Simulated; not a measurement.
MgSiN2 (Pna2₁, No. 33), treated with r²SCAN (plane waves, PAW).

Numerical settings: plane-wave cutoff 500 eV, 8×6×8 k mesh (along the axes of the cell as run), Fermi–Dirac smearing 0.05 eV, scalar-relativistic PAW data made under PBE.

Cell (relaxed at this level):

Space group Pna2₁ (No. 33); a = 5.272 Å, b = 6.454 Å, c = 4.984 Å, α = 90.00°, β = 90.00°, γ = 90.00°

```json
[
 {"atom": "Mg", "site": "4a", "symmetry": "1", "x": "0.4153", "y": "0.1228", "z": "0.4877"},
 {"atom": "Si", "site": "4a", "symmetry": "1", "x": "0.0701", "y": "0.1255", "z": "0.0002"},
 {"atom": "N", "site": "4a", "symmetry": "1", "x": "0.1094", "y": "0.6557", "z": "0.4108"},
 {"atom": "N", "site": "4a", "symmetry": "1", "x": "0.0483", "y": "0.0953", "z": "0.3473"}
]
```

Estimate the band gap that the calculation returns.


- band gap = 4.76 eV (on the SCF k mesh)

Measured, for comparison: band gap 5.6 ± 0.2 eV (room temperature, no zero-point or thermal correction, soft X-ray absorption and emission; as tabulated in Fang (2021), arXiv:2108.07545). Computed (rounded) less measured: band gap -0.84 eV.

Computing time: roughly 10 core-minutes.
